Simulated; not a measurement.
In LDA in a plane-wave PAW code, GeO2 in the rutile structure (P4_2/mnm) relaxes to a = 4.379 Å, c = 2.864 Å. Ge has 6 nearest neighbours from 1.87 Å (octahedral); O has 3 nearest neighbours from 1.87 Å (trigonal planar). Its formation energy from the elements is -1.83 eV/atom, with no fitted shifts.

It is gapped at this level: 1.91 eV (direct). The valence maximum lies at Γ and the conduction minimum at Γ. Electrons at the band edge weigh 0.22, 0.28, 0.28 mₑ (principal values). The hole mass is 1.1, 1.1, 1.7 mₑ (principal values).

An equation-of-state fit gives a bulk modulus of 241 GPa. The relaxed-ion elastic constants in GPa are C11 = 320, C12 = 197, C13 = 180, C33 = 569, C44 = 152, C66 = 261. The elastic constants imply a Debye temperature near 747 K. Perturbation theory gives ε∞ = 4.21 (xx = yy), 4.53 (zz). Letting the ions move raises it to ε0 = 14.5 (xx = yy), 10.8 (zz). Born charges are Ge +4.20, O -2.10 e. The phonon dispersion is stable (no imaginary branch). Without the LO–TO term the highest mode at Γ lies at 842 cm⁻¹.

Measured, for comparison: gap (eV) 4.68 [direct (forbidden), UV absorption; temperature not stated; as given in Kelsey A. Mengle, Sieun Chae, Emmanouil Kioupakis, Journal of Applied Physics (2019), arXiv:1905.10301] against 1.91 (no spin–orbit coupling); a (Å) 4.397 [temperature not stated; as given in Shoichiro Saito, Tomoya Ono, Japanese Journal of Applied Physics (2011), arXiv:1008.4998] against 4.379; c (Å) 2.862 [room temperature; as given in Zenji Hiroi, Progress in Solid State Chemistry (2015), arXiv:1503.02262] against 2.864. The calculation is for a static lattice.

Symmetry was held in the LDA relaxation. The references are the lowest solids computed at this level, not always the standard phases (solids in place of the gases). Spin–orbit coupling is left out wherever it is not named.

Potentials: the later of the program's two PAW sets.
